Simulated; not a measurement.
TiC (rock salt, space group No. 225), the unnamed program at the r²SCAN level (PAW), all energies at zero smearing, with the estimated change up to a 700 eV cutoff added, with one set of potentials and settings (totals compare only within such a set). Cell of 2 atoms (1 Ti, 1 C): -2758.017 eV.

```csv
element,reference phase,E (eV/atom)
Ti,"P6/mmm, 3 atoms in the cell",-2504.3941
C,"P6_3/mmc, 4 atoms in the cell",-251.6688
```

Formation energy per atom, worked out: (-2758.017 − 1×(-2504.3941) − 1×(-251.6688))/2 = -0.977 eV/atom (-94 kJ per mol of atoms), at 0 K, without zero-point energy or fitted corrections.

Measured, for comparison: ΔH_f (eV/atom) -0.96 [room temperature; 298 K; as given in Amanda Wang, Ryan Kingsbury, Matthew McDermott et al., Scientific Reports (2021), doi:10.1038/s41598-021-94550-5] against -0.98. The calculation is for a static lattice.

Space group Fm-3m (rock salt). Symmetry was held in the r²SCAN relaxation; of distortions, only those at the zone centre were tested. No spin polarisation was allowed. The references are the lowest solids computed at this level, not always the standard phases.

Potentials: the earlier of the program's two PAW sets. The files were generated under PBE; for other functionals the program regenerates the frozen cores, and for LDA and PBEsol the local potential too.
